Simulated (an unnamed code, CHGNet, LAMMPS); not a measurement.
## Elastic constant C12 of fcc Pb: levels of theory against measurement

Reference value: 42 GPa (measured, temperature not stated, no zero-point or thermal correction; as tabulated in Brink et al. (2023), arXiv:2211.14170).

```tsv
level (code)	value (GPa)	cell (Å³/atom)
Morse jacobson2022 (LAMMPS)	35.5	29.77
CHGNet 0.3.0	24.7	32.14
CHGNet-r²SCAN	29.7	31.02
LDA (unnamed code)	…	29.05
PBE (unnamed code)	35.7	32.01
PBEsol (unnamed code)	…	30.02
r²SCAN (unnamed code)	40.9	31.13
```

Task: Some entries are withheld; supply them.

Result: 
- LDA (unnamed code), value (GPa): 48.3
- PBEsol (unnamed code), value (GPa): 43.4

Differences against the reference: Morse jacobson2022 -15.5 %, CHGNet 0.3.0 -41 %, CHGNet-r²SCAN -29 %, LDA +15.0 %, PBE -15.0 %, PBEsol +3.3 %, r²SCAN -2.6 %.

Leaving aside Morse jacobson2022 (fitted to the bulk modulus, which contains C12): The reference's temperature isn't stated, so close values are not ranked against it. Off by more than 25 %, or 35 % on the side where a correction would as a rule narrow the miss (bounds picked here): CHGNet 0.3.0 (-41 %), CHGNet-r²SCAN (-29 %).

The measured value isn't corrected to a static lattice, so vibrations enter the comparison.  Density-functional levels without +SOC have no spin–orbit coupling. Each level is taken at its own relaxed cell. Cutoffs differ between the levels. The unnamed code's density-functional and Hartree–Fock values are scalar-relativistic unless marked +SOC, with PAW data made under PBE.

Empirical potentials (Morse jacobson2022) are fitted to chosen data: here the lattice constant, cohesive energy and bulk modulus, not C12 by itself. What lay outside the fit can be far off. Machine-learned potentials (CHGNet 0.3.0, CHGNet-r²SCAN) are trained on DFT data: a solid inside that data doesn't test how they carry over to new ones, and its elastic constants can still be far off.

Differences are worked out from the printed values.
